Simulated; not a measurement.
# BHF (doublet): inputs that go wrong at a displaced geometry (v2)

2 inputs are run for BHF (doublet) as typed; the log has to tell whether the result can be used and what must change.

Program: an electronic-structure code, Gaussian basis. Level of theory: the settings change from run to run. These are calculated values, not measurements.

31 further runs of the same task are left out: 12 for a known fault of the program, 8 that didn't finish, 11 set aside as unsound or not needed. Runs told in other sessions of the task aren't counted.

**1. The geometry**

The geometry is a PBE0/def2-TZVP stationary point (not a proven minimum) with its atoms shifted at random (size 0.100 Å).

3 atoms, charge 0, spin multiplicity 2.

Atoms are counted from 1 here; the program's logs count them from 0.

Bond lengths: B1–F2 1.302 Å, B1–H3 1.194 Å. Angles: F2–B1–H3 120.4°.

Coordinates:

```
B     0.10453   -0.19772    0.75088
F    -0.06035    0.07731   -0.51078
H     0.01628    0.66349    1.57376
```

**2. Attempt 1**

Input file in.yaml:

```yaml
crystal:
  periodic: [false, false, false]
  atoms:
    - {symbol: B, position_ang: [0.104529, -0.197719, 0.750879]}
    - {symbol: F, position_ang: [-0.060345, 0.077310, -0.510780]}
    - {symbol: H, position_ang: [0.016275, 0.663495, 1.573758]}
basis:
  gaussian: {orbitals: STO-3G}
magnetization: {spin_polarized: false, initial_magnetization: 1}
hamiltonian: {xc: pbe}
correlation: {method: sc_nevpt2, electrons: outside_noble_gas, active_space: {window: {electrons: 3, orbitals: 3}}}
scf: {lower_state_search: off}
```

The run is started by

```bash
$ dft run in.yaml --threads 1 --pin off --events-out ev --progress --plain --max-ram 2393MiB
```

The program printed:

```text
Error: invalid value for `correlation.active_space`: it starts from restricted Hartree–Fock orbitals; set hamiltonian.xc: hf without magnetization.spin_polarized
```

Run time: 0.03 s. Hardware: 1 thread of Arm Neoverse V1, shared host.

**Diagnosis.** The run was refused. An active space is asked on a functional's orbitals. Fix: start from Hartree-Fock.

**3. Attempt 2**

Input file in.yaml:

```yaml
crystal:
  periodic: [false, false, false]
  atoms:
    - {symbol: B, position_ang: [0.104529, -0.197719, 0.750879]}
    - {symbol: F, position_ang: [-0.060345, 0.077310, -0.510780]}
    - {symbol: H, position_ang: [0.016275, 0.663495, 1.573758]}
basis:
  gaussian: {orbitals: 6-31G}
magnetization: {spin_polarized: false, initial_magnetization: 1}
correlation: {method: sc_nevpt2, electrons: outside_noble_gas, active_space: {window: {electrons: 3, orbitals: 3}, states: [{multiplicity: 2, irrep: 12, weights: [1]}]}}
```

Launched as before.

The program printed:

```text
Functional definition: HF
  name "HF"
  cite "Fock, Z. Phys. 61, 126 (1930) doi:10.1007/BF01340294"
  parent pbe
  exchange = exact_x
  correlation = 0
the irreps are read with x along [0.086, 0.016, 0.996], y along [0.185, -0.983, 0.000] and z along [0.979, 0.184, -0.088] of the geometry given
402 factors; integrals over basis functions are off by at most 5.7e-8 eV
mean field evaluation 1: about -3390.1996 eV, gradient 2.0e1 eV
mean field evaluation 2: about -3390.2008 eV, gradient 2.0e1 eV
mean field evaluation 4: about -3391.5115 eV, gradient 1.9e0 eV
mean field evaluation 8: about -3391.5436 eV, gradient 7.5e-2 eV
mean field -3391.54359609 eV, -124.6369282856 hartree, gradient 2.3e-6 eV, S^2 0.750000; 0 other end points of the search recorded, 0 dependent functions left out
reference -3391.54359609 eV, -124.6369282856 hartree; 8, 7 occupied and 12, 13 virtual orbitals, 402 factors
Error: the irrep 12 is not accepted for these orbitals, which take A', A'', or 1 to 2
```

Wall time 0.12 s (1 thread of Arm Neoverse V1, shared host).

What is wrong: The run stopped with an error. The symmetry label isn't among those of the (sub)group in which the program labels its orbitals. To mend it, name an irrep that the log lists.

**4. Summary**

```
attempt               level                ended                                                                                            cause    time
      1  NEVPT2(3,3)/STO-3G              refused                                              an active space is asked on a functional's orbitals  0.03 s
      2   NEVPT2(3,3)/6-31G  stopped by an error  the symmetry label isn't among those of the (sub)group in which the program labels its orbitals  0.12 s
```

1 refused, 1 stopped by an error.
